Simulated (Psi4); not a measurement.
# C2H3F (SMILES C=CF) at TPSSh/def2-TZVP

What is the vertical ionisation energy of C2H3F at TPSSh/def2-TZVP? 

The calculation is run with Psi4 1.11.

2 further runs of the same task are left out: 2 set aside as unsound or not needed.

**Measured values to compare with.**

NIST CCCBDB quotes, for the gas: dipole moment 1.43 D.

The runs below are set against these values where they give the same quantity.

### 1 The structure to begin with

C2H3F: 6 atoms, total charge 0, spin state singlet. SMILES: `C=CF`. Geometry: relaxed at PBE0-D4/def2-TZVP.

Bond lengths: C1–C2 1.316 Å, C2–F3 1.336 Å, C1–H4 1.082 Å, C1–H5 1.081 Å, C2–H6 1.084 Å. Angles: C1–C2–F3 122.3°, C1–C2–H6 125.7°, F3–C2–H6 112.0°, C2–C1–H4 121.6°, C2–C1–H5 119.2°, H4–C1–H5 119.2°.

### 2 Energy and forces at TPSSh/def2-TZVP

File job.in:

```
memory 1600 MB

molecule {
  C
  C 1 1.316471
  F 2 1.336209 1 122.33772
  H 1 1.082293 2 121.56065 3 0.00027
  H 1 1.080935 4 119.1985 2 -179.996
  H 2 1.084335 1 125.68503 5 0.00785
  symmetry c1
}

set reference rks
set puream true
set e_convergence 1e-09
set d_convergence 1e-08
set scf_type pk
set dft_radial_points 99
set dft_spherical_points 590

e_tot, wfn = gradient("tpssh/def2-TZVP", return_wfn=True)
oeprop(wfn, "DIPOLE", "MAYER_INDICES", "MULLIKEN_CHARGES")
print_variables()
```

The run is started by

```bash
$ psi4 -i job.in -o job.out -n 1
```

job.out:

```text
[...]
  Running in c1 symmetry.
[...]
  Nuclear repulsion =   67.793301165398759
[...]
  Multiplicity = 1
[...]
  Nalpha       = 12
  Nbeta        = 12
[...]
    Number of basis functions: 111
[...]
   @RKS iter   1:  -177.64613976050344   -2.51783e-01   6.54207e-03 ADIIS/DIIS
[...]
   @RKS iter  11:  -177.90315208834534   -1.73372e-12   1.94117e-09 DIIS
[...]
    Orbital Energies [Eh]
    ---------------------
    Doubly Occupied:
       1A    -24.611270     2A    -10.195300     3A    -10.113165
       4A     -1.203736     5A     -0.755117     6A     -0.592830
       7A     -0.513469     8A     -0.467620     9A     -0.441999
      10A     -0.397037    11A     -0.356074    12A     -0.257421
[...]
  @RKS Final Energy:  -177.90315208834534
   => Energetics <=
    Nuclear Repulsion Energy =             67.7933011653987592
    One-Electron Energy =                -377.6915048485773241
    Two-Electron Energy =                 152.2781292216717191
    DFT Exchange-Correlation Energy =     -20.2830776268385051
    Empirical Dispersion Energy =           0.0000000000000000
    VV10 Nonlocal Energy =                  0.0000000000000000
    Total Energy =                       -177.9031520883453368
[...]
  -Total Gradient:
     Atom            X                  Y                   Z
    ------   -----------------  -----------------  -----------------
       1        0.000001028375     0.000377659952     0.005172410366
       2        0.000014279064    -0.008462344112    -0.000232478940
       3       -0.000003356139     0.007945244641    -0.005439332867
       4       -0.000003704693    -0.000330655382     0.000395664527
       5       -0.000000813681     0.000095413340     0.000334110343
       6       -0.000007416635     0.000389425011    -0.000242097940
[...]
 Multipole Moments:
 ------------------------------------------------------------------------------------
     Multipole            Electronic (a.u.)      Nuclear  (a.u.)        Total (a.u.)
 ------------------------------------------------------------------------------------
 L = 1.  Multiply by 2.5417464519 to convert [e a0] to [Debye]
 Dipole X            :          0.0001416           -0.0002186           -0.0000770
 Dipole Y            :         -2.2901478            2.7445386            0.4543908
 Dipole Z            :          3.1265161           -3.3588691           -0.2323530
 Magnitude           :                                                    0.5103518
[...]
  Mulliken Charges: (a.u.)
   Center  Symbol    Alpha    Beta     Spin     Total
       1     C     3.14460  3.14460  0.00000 -0.28919
       2     C     2.95748  2.95748  0.00000  0.08505
       3     F     4.59176  4.59176  0.00000 -0.18353
       4     H     0.43057  0.43057  0.00000  0.13885
       5     H     0.43175  0.43175  0.00000  0.13651
       6     H     0.44384  0.44384  0.00000  0.11231
   Total alpha = 12.00000, Total beta = 12.00000, Total charge = -0.00000
  Mayer Bond Indices:
[...]
```

Run time: 56 s. Hardware: 1 thread of Intel Xeon Platinum 8375C at 2.90GHz (Ice Lake), shared host; peak memory 0.64 GiB.

### 3 The doublet cation: a single-point energy at UTPSSh/def2-TZVP

File calc.dat:

```
memory 1600 mb

molecule geom {
  1 2
  C     -0.536200     0.076400    -0.442800
  C      0.490000    -0.016300     0.376600
  F      0.966200    -1.192400     0.795500
  H     -1.043900    -0.803300    -0.816600
  H     -0.880200     1.054100    -0.749700
  H      1.046100     0.817400     0.790700
  units angstrom
  symmetry c1
  no_reorient
  no_com
}

set globals {
  reference            uks
  puream               true
  e_convergence        1e-09
  d_convergence        1e-08
  scf_type             pk
  dft_radial_points    99
  dft_spherical_points 590
  maxiter              100
}

E, wfn = energy("tpssh/def2-TZVP", return_wfn=True)
oeprop(wfn, "MAYER_INDICES", "WIBERG_LOWDIN_INDICES", "QUADRUPOLE", title="TPSSH")
```

The run is started by

```bash
$ psi4 -i calc.dat -o calc.out -n 1
```

calc.out:

```text
[...]
  Running in c1 symmetry.
[...]
  Nuclear repulsion =   67.793297819280994
[...]
  Multiplicity = 2
[...]
  Nalpha       = 12
  Nbeta        = 11
[...]
    Number of basis functions: 111
[...]
   @UKS iter   1:  -177.38126541035578    1.30908e-02   4.90655e-03 DIIS/ADIIS
[...]
   @UKS iter  13:  -177.52568216696974   -8.52651e-13   1.84659e-09 DIIS
[...]
   @S^2 Observed:                7.530007444E-01
[...]
    Orbital Energies [Eh]
    ---------------------
    Alpha Occupied:
       1A    -24.930439     2A    -10.540539     3A    -10.463768
       4A     -1.509477     5A     -1.101127     6A     -0.894301
       7A     -0.814961     8A     -0.778018     9A     -0.756533
      10A     -0.694700    11A     -0.653101    12A     -0.605076
    Alpha Virtual:
      13A     -0.332277    14A     -0.188647    15A     -0.150712
      16A     -0.134500    17A     -0.086341    18A     -0.044562
      19A     -0.035090    20A     -0.030274    21A      0.039141
      22A      0.053481    23A      0.058398    24A      0.094120
      25A      0.171411    26A      0.191267    27A      0.210802
[...]
  @UKS Final Energy:  -177.52568216696974
   => Energetics <=
    Nuclear Repulsion Energy =             67.7932978192809941
    One-Electron Energy =                -370.1991685046895100
    Two-Electron Energy =                 144.8725755709775456
    DFT Exchange-Correlation Energy =     -19.9923870525387990
    Empirical Dispersion Energy =           0.0000000000000000
    VV10 Nonlocal Energy =                  0.0000000000000000
    Total Energy =                       -177.5256821669697445
[...]
 Multipole Moments:
 ------------------------------------------------------------------------------------
     Multipole            Electronic (a.u.)      Nuclear  (a.u.)        Total (a.u.)
 ------------------------------------------------------------------------------------
 L = 1.  Multiply by 2.5417464519 to convert [e a0] to [Debye]
 Dipole X            :        -14.3474334           14.2496688           -0.0977646
 Dipole Y            :         17.8888572          -17.5797442            0.3091130
 Dipole Z            :        -11.4273444           11.3132234           -0.1141210
 Magnitude           :                                                    0.3437039
 L = 2.  Multiply by 1.3450342976 to convert [e a0^2] to [Debye ang]
 Quadrupole XX       :        -60.6218880           51.8745342           -8.7473538
 Quadrupole XY       :         35.7655776          -35.3419709            0.4236067
[...]
```

Wall time 87 s (1 thread of Intel Xeon Platinum 8375C at 2.90GHz (Ice Lake), shared host); peak memory 0.63 GiB.

### 4 Outcome

At TPSSh/def2-TZVP:

```
                                          quantity          value
                       singlet C2H3F: total energy  -177.90315 Eh
                      singlet C2H3F: dipole moment         1.30 D
                        singlet C2H3F: HOMO energy       -7.00 eV
                        singlet C2H3F: LUMO energy       -0.16 eV
                      singlet C2H3F: HOMO–LUMO gap        6.84 eV
           singlet C2H3F: largest force on an atom     0.495 eV/Å
                      doublet cation: total energy  -177.52568 Eh
doublet cation: HOMO energy (highest over α and β)      -16.46 eV
 doublet cation: LUMO energy (lowest over α and β)      -13.51 eV
                              doublet cation: ⟨S²⟩          0.753
vertical ionisation energy (to the doublet cation)      10.271 eV
```

What this shows: The vertical ionisation energy comes to 10.27 eV (237 kcal/mol). The largest force (singlet C2H3F) is 0.50 eV/Å: the shape isn't a stationary point for this species at this level. −ε(HOMO) before ionisation, 7.00 eV, is 3.27 eV below this ionisation energy. Mulliken charges (singlet C2H3F) run from -0.29 on C1 to +0.14 on H4; they depend strongly on the basis. At TPSSh/def2-TZVP: The measured dipole moment is 1.43 D (NIST CCCBDB); the computed value is 0.13 D (9 %) too low.
